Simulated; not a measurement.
Bi2Te3 (R-3m): measured values beside static-lattice DFT from the program (plane waves, PAW), each functional on its own relaxed cell.

Basis and source of the measured values:
- a, c: temperature not stated; as given in Xin Luo, Michael B. Sullivan, Su Ying Quek, Physical Review B (2012), arXiv:1308.1523
- B₀: temperature not stated; sources disagree; as given in Cormac Toher, Corey Oses, Jose J. Plata et al., Physical Review Materials (2017), arXiv:1611.05714
- K_Hill: temperature not stated; as given in Cormac Toher, Corey Oses, Jose J. Plata et al., Physical Review Materials (2017), arXiv:1611.05714
- C11, C12, C13, C33, C44: temperature not stated; as given in arXiv:1811.08464
- ΔH_f: room temperature; 298 K; as given in Amanda Wang, Ryan Kingsbury, Matthew McDermott et al., Scientific Reports (2021), doi:10.1038/s41598-021-94550-5

| quantity | measured | LDA | r²SCAN+D4 |
|---|---|---|---|
| a (Å) | 4.386 | 4.354 | 4.401 |
| c (Å) | 30.497 | 29.869 | 31.598 |
| B₀ (GPa) | 37.0 | – | 23.5 |
| K_Hill (GPa) | 37.0 | – | 27.4 |
| C11 (GPa) | 68.5 | – | 68.1 |
| C12 (GPa) | 21.8 | – | 18.1 |
| C13 (GPa) | 27.0 | – | 16.7 |
| C33 (GPa) | 47.7 | – | 28.9 |
| C44 (GPa) | 27.4 | – | 17.5 |
| ΔH_f (eV/atom) | -0.16 | -0.21 | -0.27 |

Where the basis is not the static lattice, differences also hold thermal and zero-point effects, which the calculations leave out.

Weakly bound layers, chains or molecules computed without a dispersion correction, so cells and soft constants are ill determined: Bi2Te3, R-3m (Bi on 6c, Te on 3a, Te on 6c) with LDA. All cells were relaxed under the symmetry of their starts (and spin orders); stability against distortions was not tested throughout. Scalar-relativistic: spin–orbit coupling is off unless named, which matters more the heavier the elements.

Potentials: the later of the program's two PAW sets.

The program is a plane-wave DFT code.

Formation energies count from the lowest solids of the elements computed at the same level, not from gases.
